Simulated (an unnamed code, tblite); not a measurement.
# The cluster NbS2: which spin state is lowest, part 2 of 2

Is the doublet the ground state of the cluster NbS2? Other spin states are computed and compared level by level.

unnamed code, Gaussian basis; as each input shows.

## 10. Quartet, revPBE-D4/def2-TZVP

Input file in.yaml:

```yaml
crystal:
  periodic: [false, false, false]
  atoms:
    - {symbol: Nb, position_ang: [1.168421, -0.771916, 0.011947]}
    - {symbol: S, position_ang: [-0.588726, 0.363153, -1.036020]}
    - {symbol: S, position_ang: [-0.579694, 0.408753, 1.024073]}
basis:
  gaussian: {orbitals: def2-TZVP, initial_orbitals: start.molden}
magnetization: {spin_polarized: true, initial_magnetization: 3}
hamiltonian: {xc: {name: revPBE}, dispersion: d4}
scf: {omitted_lower_state_checks: [starts]}
output: {orbitals: {seedname: orbitals}}
```

Started as:

```console
dft run in.yaml --threads 4 --pin off --events-out ev --progress --plain --max-ram 3916MiB
```

The log of the run:

```text
Functional definition: revPBE
  name "revPBE"
  cite "Zhang & Yang, Phys. Rev. Lett. 80, 890 (1998) doi:10.1103/PhysRevLett.80.890"
  cite "Perdew, Burke & Ernzerhof, Phys. Rev. Lett. 77, 3865 (1996) doi:10.1103/PhysRevLett.77.3865"
  parameter kappa = 1.245
  parameter beta = 0.06672455060314922
  exchange = pbe_x(kappa = kappa, mu = beta*pi^2/3)
  correlation = pbe_c(beta = beta)
these checks for a lower state are left out or cut short: starts
840 factors; their error is unknown
mean field evaluation 1: about -23218.8559 eV, gradient 6.6e0 eV
mean field evaluation 2: about -23218.9462 eV, gradient 1.7e-1 eV
mean field evaluation 4: about -23218.9395 eV, gradient 2.4e-3 eV
mean field evaluation 8: about -23218.9395 eV, gradient 1.4e-5 eV
mean field -23218.93952140 eV, -853.2802890489 hartree, gradient 1.4e-5 eV, S^2 3.861001; 0 other end points of the search recorded, 0 dependent functions left out
reference -23218.93957724 eV, -853.2802911011 hartree; 24, 21 occupied and 90, 93 virtual orbitals, 840 factors
Total energy: -23219.23457003 eV, -853.2911318863 hartree
Checks for a lower state left out: starts
```

Run time: 1.8 s. Hardware: 4 threads of Arm Neoverse V2, shared host.

Report: HOMO -3.99 eV, LUMO -3.35 eV (over both spins); ⟨S²⟩ 3.861 (pure: 3.75).

## 11. Quartet, HSE06-D4/def2-TZVP

Changes to in.yaml since step 10:

```diff
@@ -9,3 +9,3 @@
 magnetization: {spin_polarized: true, initial_magnetization: 3}
-hamiltonian: {xc: {name: revPBE}, dispersion: d4}
+hamiltonian: {xc: hse06, dispersion: d4}
 scf: {omitted_lower_state_checks: [starts]}
```

Launched as before.

The log of the run, cut to the lines that bear on the results:

```text
Functional definition: HSE06
  name "HSE06"
  cite "Heyd, Scuseria & Ernzerhof, J. Chem. Phys. 118, 8207 (2003) doi:10.1063/1.1564060"
  cite "Krukau, Vydrov, Izmaylov & Scuseria, J. Chem. Phys. 125, 224106 (2006) doi:10.1063/1.2404663"
  cite "Heyd & Scuseria, J. Chem. Phys. 120, 7274 (2004) doi:10.1063/1.1668634"
  cite "Ernzerhof & Perdew, J. Chem. Phys. 109, 3313 (1998) doi:10.1063/1.476928"
  cite "Perdew, Burke & Ernzerhof, Phys. Rev. Lett. 77, 3865 (1996) doi:10.1103/PhysRevLett.77.3865"
  parent pbe
[...]
  # The whole range is PBE's own exchange, as in plane waves. The composition of these papers is wPBEh.
[...]
913 factors; their error is unknown
61 factors; integrals over basis functions are off by at most 4.7e-5 eV
[...]
mean field -23213.10141890 eV, -853.0657427393 hartree, gradient 2.3e-5 eV, S^2 3.867271; 0 other end points of the search recorded, 0 dependent functions left out
reference -23213.10146389 eV, -853.0657443928 hartree; 24, 21 occupied and 90, 93 virtual orbitals, 913 factors
Total energy: -23213.20621371 eV, -853.0695938776 hartree
Checks for a lower state left out: starts
```

Run time: 2.5 s. Hardware: 4 threads of Arm Neoverse V2, shared host.

Report: HOMO -4.90 eV, LUMO -2.95 eV (over both spins); ⟨S²⟩ 3.867 (pure: 3.75).

## 12. Quartet, HF/def2-TZVP

Changes to in.yaml since step 11:

```diff
@@ -9,3 +9,3 @@
 magnetization: {spin_polarized: true, initial_magnetization: 3}
-hamiltonian: {xc: hse06, dispersion: d4}
+hamiltonian: {xc: hf}
 scf: {omitted_lower_state_checks: [starts]}
```

Launched as before.

The log of the run:

```text
Functional definition: HF
  name "HF"
  cite "Fock, Z. Phys. 61, 126 (1930) doi:10.1007/BF01340294"
  parent pbe
  exchange = exact_x
  correlation = 0
these checks for a lower state are left out or cut short: starts
1093 factors; their error is unknown
mean field evaluation 1: about -23168.5716 eV, gradient 2.2e1 eV
mean field evaluation 2: about -23169.3751 eV, gradient 1.3e0 eV
mean field evaluation 4: about -23169.4429 eV, gradient 3.6e-2 eV
mean field evaluation 8: about -23169.7351 eV, gradient 2.0e-5 eV
mean field -23169.73513582 eV, -851.4720612310 hartree, gradient 7.1e-6 eV, S^2 3.840135; 0 other end points of the search recorded, 0 dependent functions left out
reference -23169.73513582 eV, -851.4720612310 hartree; 24, 21 occupied and 90, 93 virtual orbitals, 1093 factors
Total energy: -23169.73513582 eV, -851.4720612310 hartree
Checks for a lower state left out: starts
```

Run time: 1.9 s. Hardware: 4 threads of Arm Neoverse V2, shared host.

HOMO -7.73 eV, LUMO -0.46 eV (over both spins); ⟨S²⟩ 3.840 (pure: 3.75).

## 13. Quartet, CCSD(T)/def2-TZVPP

Input file in.yaml:

```yaml
crystal:
  periodic: [false, false, false]
  atoms:
    - {symbol: Nb, position_ang: [1.168421, -0.771916, 0.011947]}
    - {symbol: S, position_ang: [-0.588726, 0.363153, -1.036020]}
    - {symbol: S, position_ang: [-0.579694, 0.408753, 1.024073]}
basis:
  gaussian: {orbitals: def2-TZVPP, initial_orbitals: start.molden}
magnetization: {spin_polarized: true, initial_magnetization: 3}
correlation: {method: ccsd_t}
scf: {omitted_lower_state_checks: [starts, cluster_reference]}
output: {orbitals: {seedname: orbitals}}
```

Same command.

The log of the run, cut to the lines that bear on the results:

```text
Functional definition: HF
  name "HF"
  cite "Fock, Z. Phys. 61, 126 (1930) doi:10.1007/BF01340294"
  parent pbe
[...]
866 factors; integrals over basis functions are off by at most 3.8e-4 eV
[...]
mean field -23169.82075044 eV, -851.4752075099 hartree, gradient 2.4e-6 eV, S^2 3.832337; 0 other end points of the search recorded, 0 dependent functions left out
10 core orbitals not correlated: weight in the atoms' cores, before any rotation towards them, 1.000 or more for the frozen orbitals, at most 0.000 for the correlated occupied ones
reference -23169.82075044 eV, -851.4752075099 hartree; 14, 11 occupied and 116, 119 virtual orbitals, 866 factors
second order -19.22111073 eV of doubles, -0.00000000 eV of singles
cycle   1  -18.91196416 eV  change    3.1e-1 eV  update   1.9e-1
[...]
cycle  19  -19.76929834 eV  change   -4.8e-6 eV  update   9.6e-6
perturbative correction -1.19061344 eV, -0.0437542368 hartree
Total energy: -23190.78066222 eV, -852.2454700609 hartree
Checks for a lower state left out: starts, cluster_reference
```

Wall time 21 s (4 threads of Arm Neoverse V2, shared host); peak memory 1.3 GiB.

Hartree-Fock HOMO -7.76 eV, LUMO -0.45 eV (over both spins); ⟨S²⟩ 3.832 (pure: 3.75); T1 0.040.

## 14. Quartet, MP2/def2-TZVP

Input file in.yaml:

```yaml
crystal:
  periodic: [false, false, false]
  atoms:
    - {symbol: Nb, position_ang: [1.168421, -0.771916, 0.011947]}
    - {symbol: S, position_ang: [-0.588726, 0.363153, -1.036020]}
    - {symbol: S, position_ang: [-0.579694, 0.408753, 1.024073]}
basis:
  gaussian: {orbitals: def2-TZVP, initial_orbitals: start.molden}
magnetization: {spin_polarized: true, initial_magnetization: 3}
correlation: {method: mp2}
scf: {omitted_lower_state_checks: [starts]}
output: {orbitals: {seedname: orbitals}}
```

The command is unchanged.

The log of the run:

```text
Functional definition: HF
  name "HF"
  cite "Fock, Z. Phys. 61, 126 (1930) doi:10.1007/BF01340294"
  parent pbe
  exchange = exact_x
  correlation = 0
these checks for a lower state are left out or cut short: starts
798 factors; integrals over basis functions are off by at most 9.4e-4 eV
mean field evaluation 1: about -23168.8456 eV, gradient 2.2e1 eV
mean field evaluation 2: about -23169.6495 eV, gradient 1.3e0 eV
mean field evaluation 4: about -23169.7171 eV, gradient 3.7e-2 eV
mean field evaluation 8: about -23169.7354 eV, gradient 2.8e-6 eV
mean field -23169.73541863 eV, -851.4720716239 hartree, gradient 2.9e-6 eV, S^2 3.840134; 0 other end points of the search recorded, 0 dependent functions left out
10 core orbitals not correlated: weight in the atoms' cores, before any rotation towards them, 1.000 or more for the frozen orbitals, at most 0.000 for the correlated occupied ones
reference -23169.73541863 eV, -851.4720716239 hartree; 14, 11 occupied and 90, 93 virtual orbitals, 798 factors
second order -17.37310023 eV of doubles, -0.00000000 eV of singles
Total energy: -23187.10851886 eV, -852.1105212814 hartree
Checks for a lower state left out: starts
```

Wall time 1.2 s (4 threads of Arm Neoverse V2, shared host).

Report: Hartree-Fock HOMO -7.73 eV, LUMO -0.46 eV (over both spins); ⟨S²⟩ 3.840 (pure: 3.75).

## 15. Quartet, RPA/def2-TZVP

Changes to in.yaml since step 14:

```diff
@@ -9,4 +9,4 @@
 magnetization: {spin_polarized: true, initial_magnetization: 3}
-correlation: {method: mp2}
+hamiltonian: {xc: pbe}
+correlation: {method: rpa}
 scf: {omitted_lower_state_checks: [starts]}
-output: {orbitals: {seedname: orbitals}}
```

The command is unchanged.

The log of the run, cut to the lines that bear on the results:

```text
Functional definition: PBE
  name "PBE"
  cite "Perdew, Burke & Ernzerhof, Phys. Rev. Lett. 77, 3865 (1996) doi:10.1103/PhysRevLett.77.3865"
  parent pbe
[...]
798 factors; integrals over basis functions are off by at most 9.4e-4 eV
[...]
mean field -23212.83242078 eV, -853.0558572406 hartree, gradient 2.5e-6 eV, S^2 3.852339; 0 other end points of the search recorded, 0 dependent functions left out
10 core orbitals not correlated: weight in the atoms' cores, before any rotation towards them, 1.000 or more for the frozen orbitals, at most 0.000 for the correlated occupied ones
reference -23168.12715245 eV, -851.4129689318 hartree; 14, 11 occupied and 90, 93 virtual orbitals, 798 factors
Total energy: -23195.91223798 eV, -852.4340519916 hartree
Checks for a lower state left out: starts
```

Run time: 2.5 s. Hardware: 4 threads of Arm Neoverse V2, shared host.

Report: ⟨S²⟩ 3.852 (pure: 3.75).

## 16. Quartet less doublet

The doublet's energies are those of its earlier runs, whose logs aren't repeated here.

| level | quartet less doublet (eV) | time |
| --- | --- | --- |
| GFN1-xTB | +0.235 | – |
| GFN2-xTB | +0.793 | – |
| HF/def2-TZVP† | -0.780 | 3.9 s |
| HF/def2-TZVPP† | -0.745 |  |
| PBE-D4/def2-TZVP† | -0.400 | 3.8 s |
| revPBE-D4/def2-TZVP† | -0.413 | 3.8 s |
| r2SCAN-D4/def2-TZVP† | -0.486 | 15 s |
| B3LYP-D4/def2-TZVP† | -0.353 | 8.1 s |
| PBE0-D4/def2-TZVP† | -0.487 | 21 s |
| HSE06-D4/def2-TZVP† | -0.490 | 8 s |
| CAM-B3LYP-D4/def2-TZVP† | -0.374 | 14 s |
| RPA/def2-TZVP† | -0.357 | 5 s |
| MP2/def2-TZVP† | -0.566 | 2.5 s |
| MP2/def2-TZVPP† | -0.557 |  |
| CCSD/def2-TZVPP† | -0.459 |  |
| CCSD(T)/def2-TZVPP† | -0.349 | 85 s |

Times add the two runs. † marks a level with a doubtful state (flagged, unstable, out of aufbau order, or strongly spin-contaminated); such levels are left out of the summary. Tight binding without a spin term can't rank spin states. CCSD(T)/def2-TZVPP is no safe reference here (large T1 diagnostic, spin contamination, state flagged by the program).

## 17. What came out

This closing draws on all 2 parts.

| quantity | value |
| --- | --- |
| quartet less doublet | no functional free of doubt |

**Reading.** At every functional the quartet or the doublet is doubtful, so no splitting is quoted. These are electronic energies, without zero-point motion, entropy or surroundings.
